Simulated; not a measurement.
# CHAl2 (doublet): one geometry, many settings

Aim: run CHAl2 (doublet) at one geometry under a spread of methods and options, and see what each costs and gives.

Computed with an electronic-structure code, Gaussian basis. Level: the settings change from run to run.

28 further runs of the same task are left out: 16 that didn't finish, 12 set aside as unsound or not needed.

## Step 1: The geometry

The geometry is a PBE0/def2-TZVP stationary point (not a proven minimum) of the parent state, kept for this charge and spin.

4 atoms, charge 0, spin multiplicity 2.

Atoms are counted from 1 here; the program's logs count them from 0.

Bond lengths: Al1–Al2 2.655 Å, Al1–H4 1.829 Å, Al2–C3 1.943 Å, Al2–H4 1.900 Å. Angles: Al2–Al1–H4 45.7°, Al1–Al2–C3 150.5°, Al1–Al2–H4 43.5°, C3–Al2–H4 106.9°, Al1–H4–Al2 90.8°.

## Step 2: CISD/cc-pVDZ

Input file in.yaml:

```yaml
crystal:
  periodic: [false, false, false]
  atoms:
    - {symbol: Al, position_ang: [0.000000, 0.095787, 1.875075]}
    - {symbol: Al, position_ang: [0.000000, -0.309421, -0.748437]}
    - {symbol: C, position_ang: [0.000000, 0.379708, -2.565554]}
    - {symbol: H, position_ang: [0.000000, 1.194137, 0.412395]}
basis:
  gaussian: {orbitals: cc-pVDZ}
magnetization: {spin_polarized: false, initial_magnetization: 1}
correlation: {active_space: {ras: {orbitals: [5, 1, 38], electrons: 11, max_holes: 2, max_particles: 2}, fixed_orbitals: true}}
accuracy: high
```

Started as:

```bash
$ dft run in.yaml --threads 1 --pin off --events-out ev --progress --plain --max-ram 2393MiB
```

The program printed:

```text
Functional definition: HF
  name "HF"
  cite "Fock, Z. Phys. 61, 126 (1930) doi:10.1007/BF01340294"
  parent pbe
  exchange = exact_x
  correlation = 0
1182 factors; integrals over basis functions are off by at most 3.5e-9 eV
mean field evaluation 1: about -14200.2598 eV, gradient 2.4e1 eV
mean field evaluation 2: about -14200.2646 eV, gradient 2.4e1 eV
mean field evaluation 4: about -14203.6360 eV, gradient 7.8e0 eV
mean field evaluation 8: about -14204.7754 eV, gradient 1.1e0 eV
mean field evaluation 16: about -14204.8719 eV, gradient 3.3e-5 eV
mean field evaluation 32: about -14204.8719 eV, gradient 1.4e-6 eV
mean field evaluation 64: about -14204.8719 eV, gradient 3.5e-8 eV
mean field evaluation 96: about -14205.1592 eV, gradient 2.2e0 eV
mean field evaluation 128: about -14205.5369 eV, gradient 1.0e0 eV
mean field evaluation 160: about -14204.0849 eV, gradient 3.7e0 eV
mean field evaluation 192: about -14204.6276 eV, gradient 4.9e0 eV
mean field evaluation 224: about -14204.8719 eV, gradient 9.4e-3 eV
mean field -14205.55480360 eV, -522.0445101613 hartree, gradient 1.2e-8 eV, S^2 0.750000; 17 other end points of the search recorded, 0 dependent functions left out
reference -14205.55480360 eV, -522.0445101613 hartree; 17, 16 occupied and 38, 39 virtual orbitals, 1182 factors
state -14211.29057489 eV, -522.2552958685 hartree
Total energy: -14211.29057489 eV, -522.2552958685 hartree
```

It took 26 s on 1 thread of Intel Xeon at 2.50GHz, shared host.

From the report: 51,798 determinants.

## Step 3: CCSDT on ROHF/STO-3G

in.yaml: that of step 2 with these lines changed.

```diff
@@ -8,5 +8,4 @@
 basis:
-  gaussian: {orbitals: cc-pVDZ}
+  gaussian: {orbitals: STO-3G}
 magnetization: {spin_polarized: false, initial_magnetization: 1}
-correlation: {active_space: {ras: {orbitals: [5, 1, 38], electrons: 11, max_holes: 2, max_particles: 2}, fixed_orbitals: true}}
-accuracy: high
+correlation: {method: ccsdt, electrons: outside_noble_gas, diis_vectors: 12}
```

Same command.

The program printed:

```text
Functional definition: HF
  name "HF"
  cite "Fock, Z. Phys. 61, 126 (1930) doi:10.1007/BF01340294"
  parent pbe
  exchange = exact_x
  correlation = 0
405 factors; integrals over basis functions are off by at most 3.3e-8 eV
mean field evaluation 1: about -14022.0632 eV, gradient 3.4e1 eV
mean field evaluation 2: about -14022.0838 eV, gradient 3.4e1 eV
mean field evaluation 4: about -14029.0606 eV, gradient 9.1e0 eV
mean field evaluation 8: about -14030.3997 eV, gradient 4.0e-1 eV
mean field evaluation 16: about -14030.4042 eV, gradient 2.2e-6 eV
mean field evaluation 32: about -14028.7670 eV, gradient 3.8e0 eV
mean field evaluation 64: about -14031.6433 eV, gradient 6.7e-1 eV
mean field evaluation 96: about -14029.3051 eV, gradient 6.2e0 eV
mean field evaluation 128: about -14024.4332 eV, gradient 8.2e0 eV
mean field evaluation 160: about -14025.4563 eV, gradient 7.1e0 eV
mean field evaluation 192: about -14028.9673 eV, gradient 5.3e-3 eV
mean field evaluation 224: about -14026.8849 eV, gradient 2.4e1 eV
mean field evaluation 256: about -14021.9181 eV, gradient 1.3e1 eV
mean field evaluation 288: about -14026.2620 eV, gradient 6.6e-2 eV
mean field evaluation 320: about -14022.6747 eV, gradient 3.8e0 eV
mean field evaluation 352: about -14024.3589 eV, gradient 4.7e0 eV
mean field evaluation 384: about -14031.7090 eV, gradient 1.2e-1 eV
mean field evaluation 416: about -14025.9255 eV, gradient 6.5e0 eV
mean field evaluation 448: about -14024.6515 eV, gradient 1.6e-2 eV
mean field evaluation 480: about -14023.7559 eV, gradient 5.9e0 eV
mean field evaluation 512: about -14022.9998 eV, gradient 4.0e0 eV
mean field evaluation 544: about -14021.8858 eV, gradient 5.9e-4 eV
mean field evaluation 576: about -14020.9963 eV, gradient 2.6e0 eV
mean field evaluation 608: about -14028.3761 eV, gradient 4.1e-1 eV
mean field evaluation 640: about -14030.0733 eV, gradient 1.6e0 eV
mean field evaluation 672: about -14024.6332 eV, gradient 7.8e0 eV
mean field evaluation 704: about -14027.8281 eV, gradient 1.1e1 eV
mean field evaluation 736: about -14027.2554 eV, gradient 2.7e1 eV
mean field evaluation 768: about -14030.4049 eV, gradient 6.4e-2 eV
mean field evaluation 800: about -14029.7369 eV, gradient 1.9e-2 eV
mean field evaluation 832: about -14028.3047 eV, gradient 2.6e0 eV
mean field evaluation 864: about -14024.7133 eV, gradient 3.7e0 eV
mean field evaluation 896: about -14030.3862 eV, gradient 9.3e-1 eV
mean field evaluation 928: about -14031.4323 eV, gradient 7.8e-2 eV
mean field -14031.70776544 eV, -515.6557493467 hartree, gradient 4.3e-6 eV, S^2 0.750000; 15 other end points of the search recorded, 0 dependent functions left out
mean field evaluation 960: about -14031.7294 eV, gradient 1.5e0 eV
mean field evaluation 992: about -14030.5143 eV, gradient 4.0e-1 eV
mean field evaluation 1024: about -14031.7294 eV, gradient 1.5e0 eV
mean field evaluation 1056: about -14032.3680 eV, gradient 4.1e-1 eV
mean field evaluation 1088: about -14030.5379 eV, gradient 6.8e-6 eV
mean field evaluation 1120: about -14032.2561 eV, gradient 8.1e-1 eV
mean field evaluation 1152: about -14032.3106 eV, gradient 1.6e0 eV
mean field evaluation 1184: about -14031.4728 eV, gradient 5.4e-1 eV
determinant -14031.70776544 eV, -515.6557493467 hartree, with singles and doubles -14034.93276747 eV, -515.7742659854 hartree
determinant -14031.44714687 eV, -515.6461717909 hartree, with singles and doubles -14034.57240594 eV, -515.7610229436 hartree
determinant -14030.40422831 eV, -515.6078452410 hartree, with singles and doubles -14034.14797842 eV, -515.7454255199 hartree
determinant -14029.73692482 eV, -515.5833222898 hartree, with singles and doubles -14033.03100622 eV, -515.7043775485 hartree
determinant -14028.96734418 eV, -515.5550407229 hartree, with singles and doubles -14033.75004823 eV, -515.7308018552 hartree
determinant -14028.37496918 eV, -515.5332713435 hartree, with singles and doubles -14032.43302117 eV, -515.6824020035 hartree
determinant -14031.70776544 eV, -515.6557493467 hartree, with singles and doubles -14034.95592621 eV, -515.7751170536 hartree
determinant -14031.44714687 eV, -515.6461717909 hartree, with singles and doubles -14034.58236085 eV, -515.7613887796 hartree
mean field evaluation 1216: about -14031.7078 eV, gradient 2.8e-5 eV
unrestricted determinant -14032.41917341 eV, -515.6818931075 hartree, S^2 1.6442
11 core orbitals not correlated: weight in the atoms' cores, before any rotation towards them, 0.999 or more for the frozen orbitals, at most 0.000 for the correlated occupied ones
reference -14031.70776544 eV, -515.6557493467 hartree; 6, 5 occupied and 7, 8 virtual orbitals, 405 factors
second order -2.03422933 eV of doubles, -0.01160025 eV of singles
cycle   1  -2.67197916 eV  change   -6.3e-1 eV  update   1.0e-1
cycle   2  -3.17532929 eV  change   -5.0e-1 eV  update   5.4e-2
cycle   3  -3.29165005 eV  change   -1.2e-1 eV  update   2.9e-2
cycle   4  -3.32081042 eV  change   -2.9e-2 eV  update   1.8e-2
cycle   5  -3.34678771 eV  change   -2.6e-2 eV  update   1.5e-2
cycle   6  -3.36628168 eV  change   -1.9e-2 eV  update   1.2e-2
cycle   7  -3.37367077 eV  change   -7.4e-3 eV  update   1.1e-2
cycle   8  -3.37937158 eV  change   -5.7e-3 eV  update   9.2e-3
cycle   9  -3.38632650 eV  change   -7.0e-3 eV  update   8.2e-3
cycle  10  -3.38895435 eV  change   -2.6e-3 eV  update   7.8e-3
cycle  11  -3.38924072 eV  change   -2.9e-4 eV  update   7.8e-3
cycle  12  -3.39362499 eV  change   -4.4e-3 eV  update   7.8e-3
cycle  13  -3.39434139 eV  change   -7.2e-4 eV  update   7.2e-3
cycle  14  -3.39762589 eV  change   -3.3e-3 eV  update   6.2e-3
cycle  15  -3.39969132 eV  change   -2.1e-3 eV  update   4.8e-3
cycle  16  -3.40207540 eV  change   -2.4e-3 eV  update   3.5e-3
cycle  17  -3.40619904 eV  change   -4.1e-3 eV  update   2.6e-3
cycle  18  -3.40725317 eV  change   -1.1e-3 eV  update   2.1e-3
cycle  19  -3.40605047 eV  change    1.2e-3 eV  update   1.5e-3
cycle  20  -3.40566554 eV  change    3.8e-4 eV  update   1.1e-3
cycle  21  -3.40623748 eV  change   -5.7e-4 eV  update   9.2e-4
cycle  22  -3.40718542 eV  change   -9.5e-4 eV  update   7.9e-4
cycle  23  -3.40822006 eV  change   -1.0e-3 eV  update   7.0e-4
cycle  24  -3.40841558 eV  change   -2.0e-4 eV  update   6.6e-4
cycle  25  -3.40807699 eV  change    3.4e-4 eV  update   3.8e-4
cycle  26  -3.40770615 eV  change    3.7e-4 eV  update   3.0e-4
cycle  27  -3.40763013 eV  change    7.6e-5 eV  update   1.9e-4
cycle  28  -3.40761822 eV  change    1.2e-5 eV  update   1.6e-4
cycle  29  -3.40762919 eV  change   -1.1e-5 eV  update   1.5e-4
cycle  30  -3.40764873 eV  change   -2.0e-5 eV  update   1.4e-4
cycle  31  -3.40764419 eV  change    4.5e-6 eV  update   1.4e-4
cycle  32  -3.40763710 eV  change    7.1e-6 eV  update   1.4e-4
cycle  33  -3.40760189 eV  change    3.5e-5 eV  update   1.4e-4
cycle  34  -3.40756564 eV  change    3.6e-5 eV  update   1.4e-4
cycle  35  -3.40752274 eV  change    4.3e-5 eV  update   1.4e-4
cycle  36  -3.40754910 eV  change   -2.6e-5 eV  update   1.3e-4
cycle  37  -3.40754287 eV  change    6.2e-6 eV  update   1.2e-4
cycle  38  -3.40747915 eV  change    6.4e-5 eV  update   1.2e-4
cycle  39  -3.40749792 eV  change   -1.9e-5 eV  update   9.7e-5
cycle  40  -3.40758417 eV  change   -8.6e-5 eV  update   7.4e-5
cycle  41  -3.40767133 eV  change   -8.7e-5 eV  update   3.7e-5
cycle  42  -3.40771660 eV  change   -4.5e-5 eV  update   2.8e-5
cycle  43  -3.40775069 eV  change   -3.4e-5 eV  update   2.4e-5
cycle  44  -3.40775407 eV  change   -3.4e-6 eV  update   1.9e-5
cycle  45  -3.40776492 eV  change   -1.1e-5 eV  update   1.4e-5
cycle  46  -3.40777023 eV  change   -5.3e-6 eV  update   1.0e-5
cycle  47  -3.40777437 eV  change   -4.1e-6 eV  update   8.2e-6
cycle  48  -3.40777281 eV  change    1.6e-6 eV  update   7.4e-6
cycle  49  -3.40777161 eV  change    1.2e-6 eV  update   6.2e-6
cycle  50  -3.40777101 eV  change    5.9e-7 eV  update   5.8e-6
cycle  51  -3.40777012 eV  change    8.9e-7 eV  update   7.4e-6
cycle  52  -3.40776946 eV  change    6.7e-7 eV  update   4.8e-6
cycle  53  -3.40776835 eV  change    1.1e-6 eV  update   3.9e-6
cycle  54  -3.40776843 eV  change   -7.6e-8 eV  update   3.4e-6
cycle  55  -3.40776799 eV  change    4.4e-7 eV  update   3.4e-6
cycle  56  -3.40776766 eV  change    3.3e-7 eV  update   3.4e-6
cycle  57  -3.40776691 eV  change    7.5e-7 eV  update   3.4e-6
cycle  58  -3.40776679 eV  change    1.2e-7 eV  update   3.4e-6
cycle  59  -3.40776482 eV  change    2.0e-6 eV  update   3.3e-6
cycle  60  -3.40776339 eV  change    1.4e-6 eV  update   3.4e-6
cycle  61  -3.40776403 eV  change   -6.4e-7 eV  update   3.0e-6
cycle  62  -3.40776555 eV  change   -1.5e-6 eV  update   2.4e-6
cycle  63  -3.40776693 eV  change   -1.4e-6 eV  update   2.9e-6
cycle  64  -3.40776716 eV  change   -2.3e-7 eV  update   3.4e-6
cycle  65  -3.40776645 eV  change    7.1e-7 eV  update   3.7e-6
cycle  66  -3.40776562 eV  change    8.3e-7 eV  update   1.7e-6
cycle  67  -3.40776484 eV  change    7.8e-7 eV  update   5.5e-7
cycle  68  -3.40776431 eV  change    5.3e-7 eV  update   5.1e-7
cycle  69  -3.40776397 eV  change    3.4e-7 eV  update   5.5e-7
Total energy: -14035.11552941 eV, -515.7809823629 hartree
```

Run time: 13 s. Hardware: 1 thread of Intel Xeon at 2.50GHz, shared host.

From the report: correlation -3.4078 eV; T1 0.059; largest double amplitude 0.18.

## Step 4: CCSD(T) on ROHF/STO-3G

in.yaml: that of step 3 with these lines changed.

```diff
@@ -10,2 +10,2 @@
 magnetization: {spin_polarized: false, initial_magnetization: 1}
-correlation: {method: ccsdt, electrons: outside_noble_gas, diis_vectors: 12}
+correlation: {method: ccsd_t, electrons: outside_noble_gas, diis_vectors: 12}
```

Same command.

The program printed:

```text
Functional definition: HF
  name "HF"
  cite "Fock, Z. Phys. 61, 126 (1930) doi:10.1007/BF01340294"
  parent pbe
  exchange = exact_x
  correlation = 0
262 factors; integrals over basis functions are off by at most 1.0e-4 eV
mean field evaluation 1: about -14022.0645 eV, gradient 3.4e1 eV
mean field evaluation 2: about -14022.0853 eV, gradient 3.4e1 eV
mean field evaluation 4: about -14029.0603 eV, gradient 9.1e0 eV
mean field evaluation 8: about -14030.3994 eV, gradient 4.0e-1 eV
mean field evaluation 16: about -14030.4042 eV, gradient 1.9e-6 eV
mean field evaluation 32: about -14028.7660 eV, gradient 3.8e0 eV
mean field evaluation 64: about -14031.7111 eV, gradient 5.4e-2 eV
mean field evaluation 96: about -14030.2356 eV, gradient 1.8e0 eV
mean field evaluation 128: about -14029.5192 eV, gradient 7.0e0 eV
mean field evaluation 160: about -14024.7186 eV, gradient 5.3e0 eV
mean field evaluation 192: about -14028.9673 eV, gradient 9.1e-4 eV
mean field evaluation 224: about -14030.1943 eV, gradient 2.1e0 eV
mean field evaluation 256: about -14022.5894 eV, gradient 8.2e0 eV
mean field evaluation 288: about -14026.2620 eV, gradient 1.4e-2 eV
mean field evaluation 320: about -14022.8021 eV, gradient 3.4e0 eV
mean field evaluation 352: about -14024.7478 eV, gradient 5.5e0 eV
mean field evaluation 384: about -14031.7089 eV, gradient 4.0e-2 eV
mean field evaluation 416: about -14026.1775 eV, gradient 1.6e0 eV
mean field evaluation 448: about -14024.6514 eV, gradient 2.8e-3 eV
mean field evaluation 480: about -14023.7941 eV, gradient 5.3e0 eV
mean field evaluation 512: about -14022.8649 eV, gradient 2.4e0 eV
mean field evaluation 544: about -14022.9534 eV, gradient 9.6e0 eV
mean field evaluation 576: about -14020.6383 eV, gradient 5.9e-1 eV
mean field evaluation 608: about -14028.3757 eV, gradient 2.4e-1 eV
mean field evaluation 640: about -14030.1386 eV, gradient 1.7e0 eV
mean field evaluation 672: about -14024.9613 eV, gradient 7.3e0 eV
mean field evaluation 704: about -14028.3094 eV, gradient 4.0e0 eV
mean field evaluation 736: about -14031.3482 eV, gradient 4.6e0 eV
mean field evaluation 768: about -14030.4049 eV, gradient 2.2e-2 eV
mean field evaluation 800: about -14029.7368 eV, gradient 5.9e-3 eV
mean field evaluation 832: about -14028.5119 eV, gradient 1.8e0 eV
mean field evaluation 864: about -14024.8090 eV, gradient 4.1e0 eV
mean field evaluation 896: about -14030.3981 eV, gradient 3.8e-1 eV
mean field evaluation 928: about -14031.4471 eV, gradient 5.8e-6 eV
mean field -14031.70771190 eV, -515.6557473792 hartree, gradient 4.3e-6 eV, S^2 0.750000; 15 other end points of the search recorded, 0 dependent functions left out
mean field evaluation 960: about -14031.9203 eV, gradient 3.8e-1 eV
mean field evaluation 992: about -14030.5321 eV, gradient 3.9e-1 eV
mean field evaluation 1024: about -14032.2631 eV, gradient 7.2e-1 eV
mean field evaluation 1056: about -14011.6963 eV, gradient 4.3e1 eV
mean field evaluation 1088: about -14032.4087 eV, gradient 3.1e-1 eV
mean field evaluation 1120: about -14031.9869 eV, gradient 4.4e-1 eV
mean field evaluation 1152: about -14032.4179 eV, gradient 5.9e-2 eV
mean field evaluation 1184: about -14027.2517 eV, gradient 3.0e0 eV
determinant -14031.70771190 eV, -515.6557473792 hartree, with singles and doubles -14034.93271328 eV, -515.7742639939 hartree
determinant -14031.44707386 eV, -515.6461691078 hartree, with singles and doubles -14034.57232805 eV, -515.7610200809 hartree
determinant -14030.40418522 eV, -515.6078436574 hartree, with singles and doubles -14034.14794855 eV, -515.7454244221 hartree
determinant -14029.73685024 eV, -515.5833195491 hartree, with singles and doubles -14033.03093990 eV, -515.7043751113 hartree
determinant -14028.96730576 eV, -515.5550393110 hartree, with singles and doubles -14033.75001414 eV, -515.7308006021 hartree
determinant -14028.37491950 eV, -515.5332695175 hartree, with singles and doubles -14032.43299053 eV, -515.6824008772 hartree
determinant -14031.70771190 eV, -515.6557473792 hartree, with singles and doubles -14034.95586844 eV, -515.7751149303 hartree
determinant -14031.44707386 eV, -515.6461691078 hartree, with singles and doubles -14034.58228340 eV, -515.7613859336 hartree
mean field evaluation 1216: about -14031.7054 eV, gradient 4.4e-1 eV
unrestricted determinant -14032.41911719 eV, -515.6818910413 hartree, S^2 1.6442
11 core orbitals not correlated: weight in the atoms' cores, before any rotation towards them, 0.999 or more for the frozen orbitals, at most 0.000 for the correlated occupied ones
reference -14031.70771190 eV, -515.6557473792 hartree; 6, 5 occupied and 7, 8 virtual orbitals, 262 factors
second order -2.03421413 eV of doubles, -0.01160040 eV of singles
cycle   1  -3.24815466 eV  change    1.9e-6 eV  update   9.4e-6
perturbative correction -0.09791216 eV, -0.0035982054 hartree
Total energy: -14035.05377872 eV, -515.7787130668 hartree
```

Wall time 9.5 s (1 thread of Intel Xeon at 2.50GHz, shared host).

From the report: correlation -3.3461 eV; T1 0.044; largest double amplitude 0.13.

## Step 5: CCSD(T)/cc-pVDZ

in.yaml: that of step 4 with these lines changed.

```diff
@@ -8,4 +8,6 @@
 basis:
-  gaussian: {orbitals: STO-3G}
+  gaussian: {orbitals: cc-pVDZ}
 magnetization: {spin_polarized: false, initial_magnetization: 1}
-correlation: {method: ccsd_t, electrons: outside_noble_gas, diis_vectors: 12}
+hamiltonian: {xc: {name: B3LYP}}
+correlation: {method: ccsd_t, electrons: valence}
+scf: {lower_state_search: light}
```

Same command.

The program printed:

```text
Functional definition: B3LYP
  name "B3LYP"
  cite "Stephens, Devlin, Chabalowski & Frisch, J. Phys. Chem. 98, 11623 (1994) doi:10.1021/j100096a001"
  cite "Becke, Phys. Rev. A 38, 3098 (1988) doi:10.1103/PhysRevA.38.3098"
  cite "Lee, Yang & Parr, Phys. Rev. B 37, 785 (1988) doi:10.1103/PhysRevB.37.785"
  cite "Vosko, Wilk & Nusair, Can. J. Phys. 58, 1200 (1980) doi:10.1139/p80-159"
  parameter a0 = 0.2
  parameter ax = 0.72
  parameter ac = 0.81
  exchange = (1 - a0 - ax)*slater_x + ax*b88_x + a0*exact_x
  correlation = (1 - ac)*vwn_rpa_c + ac*lyp_c
539 factors; integrals over basis functions are off by at most 1.2e-3 eV
mean field evaluation 1: about -14218.8867 eV, gradient 7.1e1 eV
mean field evaluation 2: about -14218.9250 eV, gradient 7.1e1 eV
mean field evaluation 4: about -14199.0994 eV, gradient 7.6e1 eV
mean field evaluation 8: about -14226.6979 eV, gradient 5.7e1 eV
mean field evaluation 16: about -14240.5640 eV, gradient 2.0e-4 eV
mean field evaluation 32: about -14240.7382 eV, gradient 1.1e-4 eV
mean field evaluation 64: about -14240.6390 eV, gradient 2.7e0 eV
mean field evaluation 96: about -14229.0754 eV, gradient 2.0e1 eV
mean field evaluation 128: about -14235.9929 eV, gradient 6.9e0 eV
mean field -14240.73815456 eV, -523.3374744610 hartree, gradient 2.0e-6 eV, S^2 0.750000; 7 other end points of the search recorded, 0 dependent functions left out
mean field evaluation 160: about -14205.7328 eV, gradient 2.5e0 eV
unrestricted determinant -14206.69348187 eV, -522.0863558161 hartree, S^2 2.6132
11 core orbitals not correlated: weight in the atoms' cores, before any rotation towards them, 1.000 or more for the frozen orbitals, at most 0.000 for the correlated occupied ones
reference -14204.78924052 eV, -522.0163762372 hartree; 6, 5 occupied and 38, 39 virtual orbitals, 539 factors
second order -5.78601042 eV of doubles, -0.42050639 eV of singles
cycle   1  -6.56803459 eV  change   -3.6e-1 eV  update   1.4e-1
cycle   2  -6.91997606 eV  change   -3.5e-1 eV  update   7.9e-2
cycle   3  -7.11703701 eV  change   -2.0e-1 eV  update   2.9e-2
cycle   4  -7.14020194 eV  change   -2.3e-2 eV  update   1.4e-2
cycle   5  -7.14805623 eV  change   -7.9e-3 eV  update   9.6e-3
cycle   6  -7.15083735 eV  change   -2.8e-3 eV  update   7.7e-3
cycle   7  -7.15239398 eV  change   -1.6e-3 eV  update   7.0e-3
cycle   8  -7.15180043 eV  change    5.9e-4 eV  update   7.1e-3
cycle   9  -7.15109087 eV  change    7.1e-4 eV  update   7.0e-3
cycle  10  -7.15303274 eV  change   -1.9e-3 eV  update   5.8e-3
cycle  11  -7.15097957 eV  change    2.1e-3 eV  update   4.0e-3
cycle  12  -7.15224886 eV  change   -1.3e-3 eV  update   2.8e-3
cycle  13  -7.15005041 eV  change    2.2e-3 eV  update   2.2e-3
cycle  14  -7.15065678 eV  change   -6.1e-4 eV  update   1.6e-3
cycle  15  -7.15116827 eV  change   -5.1e-4 eV  update   1.1e-3
cycle  16  -7.15142941 eV  change   -2.6e-4 eV  update   9.1e-4
cycle  17  -7.15174530 eV  change   -3.2e-4 eV  update   6.6e-4
cycle  18  -7.15177195 eV  change   -2.7e-5 eV  update   5.4e-4
cycle  19  -7.15179133 eV  change   -1.9e-5 eV  update   4.2e-4
cycle  20  -7.15189003 eV  change   -9.9e-5 eV  update   3.4e-4
cycle  21  -7.15198513 eV  change   -9.5e-5 eV  update   2.9e-4
cycle  22  -7.15199336 eV  change   -8.2e-6 eV  update   2.8e-4
cycle  23  -7.15199582 eV  change   -2.5e-6 eV  update   2.8e-4
cycle  24  -7.15200733 eV  change   -1.2e-5 eV  update   2.8e-4
cycle  25  -7.15200659 eV  change    7.4e-7 eV  update   2.7e-4
cycle  26  -7.15185206 eV  change    1.5e-4 eV  update   2.5e-4
cycle  27  -7.15182809 eV  change    2.4e-5 eV  update   2.2e-4
cycle  28  -7.15175654 eV  change    7.2e-5 eV  update   1.8e-4
cycle  29  -7.15176167 eV  change   -5.1e-6 eV  update   1.1e-4
cycle  30  -7.15184204 eV  change   -8.0e-5 eV  update   7.9e-5
cycle  31  -7.15186828 eV  change   -2.6e-5 eV  update   4.0e-5
cycle  32  -7.15188268 eV  change   -1.4e-5 eV  update   2.5e-5
cycle  33  -7.15189270 eV  change   -1.0e-5 eV  update   1.8e-5
cycle  34  -7.15189643 eV  change   -3.7e-6 eV  update   1.4e-5
perturbative correction -0.36496033 eV, -0.0134120448 hartree
Total energy: -14212.30609729 eV, -522.2926156283 hartree
```

Wall time 30 s (1 thread of Intel Xeon at 2.50GHz, shared host).

From the report: correlation -7.5169 eV; T1 0.029; largest double amplitude 0.12. The orbitals are Kohn-Sham ones, so correlation energy and T1 don't compare with those on Hartree-Fock orbitals.

(Part 1 of 2 ends here.)
